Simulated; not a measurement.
# The oxygen atom (triplet): density functionals in def2-SVP, part 2 of 2

Gaussian basis; def2-SVP, all electrons in the functionals, frozen cores in the correlation of double hybrids and RPA. Earlier steps stand in the parts before.

### Step 11. r2SCAN0 (unrestricted)

Input file in.yaml:

```yaml
crystal:
  periodic: [false, false, false]
  atoms:
    - {symbol: O, position_ang: [0.000000, 0.000000, 0.000000]}
basis:
  gaussian: {orbitals: def2-SVP}
magnetization: {spin_polarized: true, initial_magnetization: 2}
hamiltonian: {xc: {name: r2SCAN0}}
```

The run is started by

```sh
$ dft run in.yaml --threads 1 --pin off --events-out ev --progress --plain --max-ram 2393MiB
```

What it wrote (excerpt; [...] marks lines left out):

```text
Functional definition: r2SCAN0
  name "r2SCAN0"
  cite "Bursch, Neugebauer, Ehlert & Grimme, J. Chem. Phys. 156, 134105 (2022) doi:10.1063/5.0086040"
  cite "Furness, Kaplan, Ning, Perdew & Sun, J. Phys. Chem. Lett. 11, 8208 (2020) doi:10.1021/acs.jpclett.0c02405"
  cite "Furness, Kaplan, Ning, Perdew & Sun, J. Phys. Chem. Lett. 11, 9248 (2020) doi:10.1021/acs.jpclett.0c03077"
  parent r2scan
[...]
70 factors; integrals over basis functions are off by at most 2.0e-4 eV
[...]
mean field -2039.81524174 eV, -74.9618274974 hartree, gradient 3.5e-5 eV, S^2 2.003523; 0 other end points of the search recorded, 0 dependent functions left out
reference -2039.81524299 eV, -74.9618275434 hartree; 5, 3 occupied and 9, 11 virtual orbitals, 70 factors
Total energy: -2039.81524299 eV, -74.9618275434 hartree
```

Wall time 0.48 s (1 thread of Arm Neoverse V1, shared host).

From the report: ⟨S²⟩ of the determinant 2.004 (pure triplet: 2.00).

### Step 12. BHLYP (unrestricted)

Changes to in.yaml since step 11:

```diff
@@ -7,2 +7,2 @@
 magnetization: {spin_polarized: true, initial_magnetization: 2}
-hamiltonian: {xc: {name: r2SCAN0}}
+hamiltonian: {xc: {name: BHLYP}}
```

The command is unchanged.

What it wrote:

```text
Functional definition: BHLYP
  name "BHLYP"
  cite "Becke, J. Chem. Phys. 98, 1372 (1993) doi:10.1063/1.464304"
  cite "Becke, Phys. Rev. A 38, 3098 (1988) doi:10.1103/PhysRevA.38.3098"
  cite "Lee, Yang & Parr, Phys. Rev. B 37, 785 (1988) doi:10.1103/PhysRevB.37.785"
  parameter a = 0.5
  exchange = (1 - a)*b88_x + a*exact_x
  correlation = lyp_c
70 factors; integrals over basis functions are off by at most 2.0e-4 eV
mean field evaluation 1: about -2040.2976 eV, gradient 4.6e0 eV
mean field evaluation 2: about -2040.3699 eV, gradient 9.1e-1 eV
mean field evaluation 4: about -2040.3740 eV, gradient 3.8e-1 eV
mean field evaluation 8: about -2040.3746 eV, gradient 6.4e-4 eV
mean field -2040.37462824 eV, -74.9823845723 hartree, gradient 2.6e-5 eV, S^2 2.002903; 0 other end points of the search recorded, 0 dependent functions left out
reference -2040.37467782 eV, -74.9823863943 hartree; 5, 3 occupied and 9, 11 virtual orbitals, 70 factors
Total energy: -2040.37467782 eV, -74.9823863943 hartree
```

Wall time 0.18 s (1 thread of Arm Neoverse V1, shared host).

From the report: ⟨S²⟩ of the determinant 2.003 (pure triplet: 2.00).

### Step 13. CAM-B3LYP (unrestricted)

Changes to in.yaml since step 12:

```diff
@@ -7,2 +7,2 @@
 magnetization: {spin_polarized: true, initial_magnetization: 2}
-hamiltonian: {xc: {name: BHLYP}}
+hamiltonian: {xc: {name: CAM-B3LYP}}
```

Launched as before.

What it wrote (excerpt; [...] marks lines left out):

```text
Functional definition: CAM-B3LYP
  name "CAM-B3LYP"
  cite "Yanai, Tew & Handy, Chem. Phys. Lett. 393, 51 (2004) doi:10.1016/j.cplett.2004.06.011"
  cite "Iikura, Tsuneda, Yanai & Hirao, J. Chem. Phys. 115, 3540 (2001) doi:10.1063/1.1383587"
  cite "Becke, Phys. Rev. A 38, 3098 (1988) doi:10.1103/PhysRevA.38.3098"
  cite "Lee, Yang & Parr, Phys. Rev. B 37, 785 (1988) doi:10.1103/PhysRevB.37.785"
  cite "Vosko, Wilk & Nusair, Can. J. Phys. 58, 1200 (1980) doi:10.1139/p80-159"
[...]
  # Exact exchange under (alpha + beta erf(omega r))/r, Becke's under what is left of 1/r.
[...]
70 factors; integrals over basis functions are off by at most 2.0e-4 eV
27 factors; integrals over basis functions are off by at most 3.6e-5 eV
[...]
mean field -2040.23686360 eV, -74.9773218150 hartree, gradient 1.0e-5 eV, S^2 2.002195; 0 other end points of the search recorded, 0 dependent functions left out
reference -2040.23689874 eV, -74.9773231063 hartree; 5, 3 occupied and 9, 11 virtual orbitals, 70 factors
Total energy: -2040.23689874 eV, -74.9773231063 hartree
```

Wall time 0.24 s (1 thread of Arm Neoverse V1, shared host).

From the report: ⟨S²⟩ of the determinant 2.002 (pure triplet: 2.00).

### Step 14. wB97X-V (unrestricted)

Changes to in.yaml since step 13:

```diff
@@ -7,2 +7,2 @@
 magnetization: {spin_polarized: true, initial_magnetization: 2}
-hamiltonian: {xc: {name: CAM-B3LYP}}
+hamiltonian: {xc: {name: wB97X-V}}
```

Launched as before.

What it wrote (excerpt; [...] marks lines left out):

```text
Functional definition: wB97X-V
  name "wB97X-V"
  cite "Mardirossian & Head-Gordon, Phys. Chem. Chem. Phys. 16, 9904 (2014) doi:10.1039/C3CP54374A"
  cite "Becke, J. Chem. Phys. 107, 8554 (1997) doi:10.1063/1.475007"
  cite "Vydrov & Van Voorhis, J. Chem. Phys. 133, 244103 (2010) doi:10.1063/1.3521275"
[...]
      + integral(e_c_pw_opposite_spin*poly(b97_u_opposite, cos0, cos1)) + vv10(b, c)
70 factors; integrals over basis functions are off by at most 2.0e-4 eV
22 factors; integrals over basis functions are off by at most 1.7e-4 eV
[...]
mean field -2040.15614640 eV, -74.9743555128 hartree, gradient 3.7e-5 eV, S^2 2.002477; 0 other end points of the search recorded, 0 dependent functions left out
reference -2040.15614628 eV, -74.9743555084 hartree; 5, 3 occupied and 9, 11 virtual orbitals, 70 factors
Total energy: -2040.15614628 eV, -74.9743555084 hartree
```

Run time: 0.48 s. Hardware: 1 thread of Arm Neoverse V1, shared host.

From the report: ⟨S²⟩ of the determinant 2.002 (pure triplet: 2.00).

### Step 15. wB97M-V (unrestricted)

Changes to in.yaml since step 14:

```diff
@@ -7,2 +7,3 @@
 magnetization: {spin_polarized: true, initial_magnetization: 2}
-hamiltonian: {xc: {name: wB97X-V}}
+hamiltonian: {xc: {name: wB97M-V}}
+output: {orbitals: {seedname: orbitals}}
```

Launched as before.

What it wrote (excerpt; [...] marks lines left out):

```text
Functional definition: wB97M-V
  name "wB97M-V"
  cite "Mardirossian & Head-Gordon, J. Chem. Phys. 144, 214110 (2016) doi:10.1063/1.4952647"
  cite "Becke, J. Chem. Phys. 107, 8554 (1997) doi:10.1063/1.475007"
  cite "Vydrov & Van Voorhis, J. Chem. Phys. 133, 244103 (2010) doi:10.1063/1.3521275"
  # Of w^i u^j: cxij and so on, Table III.
[...]
  gx(w, u) = 1 - cx + cx01*u + cx10*w
  gss(w, u) = css00 + css04*u^4 + css10*w + css20*w^2 + css43*w^4*u^3
  gos(w, u) = cos00 + cos10*w + (cos20 + cos21*u)*w^2 + (cos60 + cos61*u)*w^6
[...]
      + integral(e_c_pw_mod_opposite_spin*gos(b97_w_opposite, b97_u_opposite)) + vv10(b, c)
70 factors; integrals over basis functions are off by at most 2.0e-4 eV
22 factors; integrals over basis functions are off by at most 1.7e-4 eV
[...]
mean field -2040.31516305 eV, -74.9801992670 hartree, gradient 4.2e-5 eV, S^2 2.002695; 0 other end points of the search recorded, 0 dependent functions left out
reference -2040.31517013 eV, -74.9801995270 hartree; 5, 3 occupied and 9, 11 virtual orbitals, 70 factors
Total energy: -2040.31517013 eV, -74.9801995270 hartree
```

It took 0.54 s on 1 thread of Arm Neoverse V1, shared host.

From the report: ⟨S²⟩ of the determinant 2.003 (pure triplet: 2.00).

### Step 16. HSE06 (unrestricted)

Changes to in.yaml since step 15:

```diff
@@ -7,3 +7,2 @@
 magnetization: {spin_polarized: true, initial_magnetization: 2}
-hamiltonian: {xc: {name: wB97M-V}}
-output: {orbitals: {seedname: orbitals}}
+hamiltonian: {xc: {name: HSE06}}
```

The command is unchanged.

What it wrote (excerpt; [...] marks lines left out):

```text
Functional definition: HSE06
  name "HSE06"
  cite "Heyd, Scuseria & Ernzerhof, J. Chem. Phys. 118, 8207 (2003) doi:10.1063/1.1564060"
  cite "Krukau, Vydrov, Izmaylov & Scuseria, J. Chem. Phys. 125, 224106 (2006) doi:10.1063/1.2404663"
  cite "Heyd & Scuseria, J. Chem. Phys. 120, 7274 (2004) doi:10.1063/1.1668634"
  cite "Ernzerhof & Perdew, J. Chem. Phys. 109, 3313 (1998) doi:10.1063/1.476928"
  cite "Perdew, Burke & Ernzerhof, Phys. Rev. Lett. 77, 3865 (1996) doi:10.1103/PhysRevLett.77.3865"
  parent pbe
[...]
  # The whole range is PBE's own exchange, as in plane waves. The composition of these papers is wPBEh.
[...]
70 factors; integrals over basis functions are off by at most 2.0e-4 eV
14 factors; integrals over basis functions are off by at most 4.0e-7 eV
[...]
mean field -2038.72039331 eV, -74.9215925600 hartree, gradient 2.1e-6 eV, S^2 2.002316; 0 other end points of the search recorded, 0 dependent functions left out
reference -2038.72040089 eV, -74.9215928385 hartree; 5, 3 occupied and 9, 11 virtual orbitals, 70 factors
Total energy: -2038.72040089 eV, -74.9215928385 hartree
```

It took 0.27 s on 1 thread of Arm Neoverse V1, shared host.

From the report: ⟨S²⟩ of the determinant 2.002 (pure triplet: 2.00).

### Step 17. B2PLYP (unrestricted)

Changes to in.yaml since step 16:

```diff
@@ -7,2 +7,3 @@
 magnetization: {spin_polarized: true, initial_magnetization: 2}
-hamiltonian: {xc: {name: HSE06}}
+hamiltonian: {xc: {name: B2PLYP}}
+correlation: {electrons: outside_noble_gas}
```

Same command.

What it wrote (excerpt; [...] marks lines left out):

```text
Functional definition: B2PLYP
  name "B2PLYP"
  cite "Grimme, J. Chem. Phys. 124, 034108 (2006) doi:10.1063/1.2148954"
  cite "Becke, Phys. Rev. A 38, 3098 (1988) doi:10.1103/PhysRevA.38.3098"
  cite "Lee, Yang & Parr, Phys. Rev. B 37, 785 (1988) doi:10.1103/PhysRevB.37.785"
[...]
70 factors; integrals over basis functions are off by at most 2.0e-4 eV
[...]
mean field -2038.47245234 eV, -74.9124808971 hartree, gradient 1.8e-6 eV, S^2 2.003208; 0 other end points of the search recorded, 0 dependent functions left out
1 core orbitals not correlated: weight in the atoms' cores, before any rotation towards them, 1.000 or more for the frozen orbitals, at most 0.000 for the correlated occupied ones
reference -2038.47249871 eV, -74.9124826012 hartree; 4, 2 occupied and 9, 11 virtual orbitals, 70 factors
second order -3.21772534 eV of doubles, -0.00000000 eV of singles
Total energy: -2039.34128455 eV, -74.9444098920 hartree
```

Wall time 0.21 s (1 thread of Arm Neoverse V1, shared host).

From the report: ⟨S²⟩ of the determinant 2.003 (pure triplet: 2.00).

### Step 18. PBE-QIDH (unrestricted)

Changes to in.yaml since step 17:

```diff
@@ -7,3 +7,3 @@
 magnetization: {spin_polarized: true, initial_magnetization: 2}
-hamiltonian: {xc: {name: B2PLYP}}
+hamiltonian: {xc: {name: PBE-QIDH}}
 correlation: {electrons: outside_noble_gas}
```

Same command.

What it wrote (excerpt; [...] marks lines left out):

```text
Functional definition: PBE-QIDH
  name "PBE-QIDH"
  cite "Brémond, Sancho-García, Pérez-Jiménez & Adamo, J. Chem. Phys. 141, 031101 (2014) doi:10.1063/1.4890314"
  cite "Perdew, Burke & Ernzerhof, Phys. Rev. Lett. 77, 3865 (1996) doi:10.1103/PhysRevLett.77.3865"
[...]
70 factors; integrals over basis functions are off by at most 2.0e-4 eV
[...]
mean field -2037.16849479 eV, -74.8645613410 hartree, gradient 7.0e-6 eV, S^2 2.003611; 0 other end points of the search recorded, 0 dependent functions left out
1 core orbitals not correlated: weight in the atoms' cores, before any rotation towards them, 1.000 or more for the frozen orbitals, at most 0.000 for the correlated occupied ones
reference -2037.16849711 eV, -74.8645614263 hartree; 4, 2 occupied and 9, 11 virtual orbitals, 70 factors
second order -3.03553789 eV of doubles, -0.00000000 eV of singles
Total energy: -2038.18034307 eV, -74.9017460795 hartree
```

Wall time 0.18 s (1 thread of Arm Neoverse V1, shared host).

From the report: ⟨S²⟩ of the determinant 2.004 (pure triplet: 2.00).

### Step 19. RPA-PBE

Input file in.yaml:

```yaml
crystal:
  periodic: [false, false, false]
  atoms:
    - {symbol: O, position_ang: [0.000000, 0.000000, 0.000000]}
basis:
  gaussian: {orbitals: def2-SVP}
magnetization: {spin_polarized: true, initial_magnetization: 2}
hamiltonian: {xc: {name: PBE}}
correlation: {method: rpa, electrons: outside_noble_gas}
```

Same command.

What it wrote (excerpt; [...] marks lines left out):

```text
Functional definition: PBE
  name "PBE"
  cite "Perdew, Burke & Ernzerhof, Phys. Rev. Lett. 77, 3865 (1996) doi:10.1103/PhysRevLett.77.3865"
  parent pbe
[...]
70 factors; integrals over basis functions are off by at most 2.0e-4 eV
[...]
mean field -2038.53200602 eV, -74.9146694548 hartree, gradient 8.7e-7 eV, S^2 2.001839; 9 other end points of the search recorded, 0 dependent functions left out
1 core orbitals not correlated: weight in the atoms' cores, before any rotation towards them, 1.000 or more for the frozen orbitals, at most 0.000 for the correlated occupied ones
reference -2033.19355848 eV, -74.7184851261 hartree; 4, 2 occupied and 9, 11 virtual orbitals, 70 factors
Total energy: -2038.40827097 eV, -74.9101222755 hartree
```

It took 0.51 s on 1 thread of Arm Neoverse V1, shared host.

From the report: ⟨S²⟩ of the determinant 2.002 (pure triplet: 2.00).

### Step 20. Side by side

| functional | energy (eV) | ⟨S²⟩ | time |
| --- | --- | --- | --- |
| SPW92 | -2025.2499 | 2.002 | 0.15 s |
| PBE | -2038.5320 | 2.002 | 0.33 s |
| BLYP | -2040.5226 | 2.002 | 0.42 s |
| revPBE | -2040.2128 | 2.002 | 0.21 s |
| r2SCAN | -2039.8632 | 2.003 | 0.48 s |
| B97M-V | -2040.1764 | 2.004 | 0.48 s |
| PBE0 | -2038.8103 | 2.002 | 0.21 s |
| B3LYP | -2040.8746 | 2.002 | 0.18 s |
| r2SCANh | -2039.8438 | 2.003 | 0.51 s |
| r2SCAN0 | -2039.8152 | 2.004 | 0.48 s |
| BHLYP | -2040.3747 | 2.003 | 0.18 s |
| CAM-B3LYP | -2040.2369 | 2.002 | 0.24 s |
| wB97X-V | -2040.1561 | 2.002 | 0.48 s |
| wB97M-V | -2040.3152 | 2.003 | 0.54 s |
| HSE06 | -2038.7204 | 2.002 | 0.27 s |
| B2PLYP | -2039.3413 | 2.003 | 0.21 s |
| PBE-QIDH | -2038.1803 | 2.004 | 0.18 s |
| RPA-PBE | -2038.4083 | 2.002 | 0.51 s |

Orbital levels of the runs that wrote orbitals: PBE HOMO -6.84, LUMO -5.82 eV; PBE0 HOMO -8.97, LUMO -3.72 eV; wB97M-V HOMO -11.46, LUMO -1.22 eV.

### Step 21. Results

This closing draws on all 2 parts.

```
                quantity                         value
spread of total energies                       15.6 eV
       quickest, slowest  SPW92 0.15 s, wB97M-V 0.54 s
```

Total energies of different functionals can't be ranked; only differences within one functional count. These atomic energies are the zero for atomisation energies at the same level.
